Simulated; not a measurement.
Results of r²SCAN (PAW) for chalcopyrite AgGaSe2.

Numerical settings: plane-wave cutoff 560 eV, 8×8×8 k mesh, Fermi–Dirac smearing 0.01 eV, no spin polarisation, scalar-relativistic PAW data made under PBE.

Shape and atoms are relaxed at each volume.

The direct gap at Γ against volume; x = 100 ln(V/24.875 Å³). One gap is withheld.

```
V (Å³/atom)      x  gap (eV)
-----------  -----  --------
23.880       -4.08     0.958
24.377       -2.02     0.896
24.875        0.00     0.840
25.372        1.98     0.788
25.869        3.92         ?
```

Task: Fit a straight line to the rows shown, give the volume deformation potential and predict the withheld gap.

Result: Means of the 4 rows: x̄ = -1.030, ȳ = 0.8705 eV. Σ(x − x̄)(y − ȳ) = -0.5719 and Σ(x − x̄)² = 20.404, so the slope is -0.0280 eV per unit of x, and dE_g/d ln V = -2.8 eV. At x = 3.92: 0.8705 + (-0.0280) × (3.92 − (-1.030)) = 0.732 eV. The run gives 0.739 eV, 0.007 eV above the line, as the curve bends the same way over all rows.

Measured, for comparison: band gap 1.83 eV (temperature not stated, not corrected to a static lattice, direct or pseudo-direct at Γ; as tabulated in Ghosh et al. (2024), arXiv:2401.16805).

Spin–orbit coupling is not included.

Note: the bulk modulus comes from volumes at which shape and atoms were relaxed.
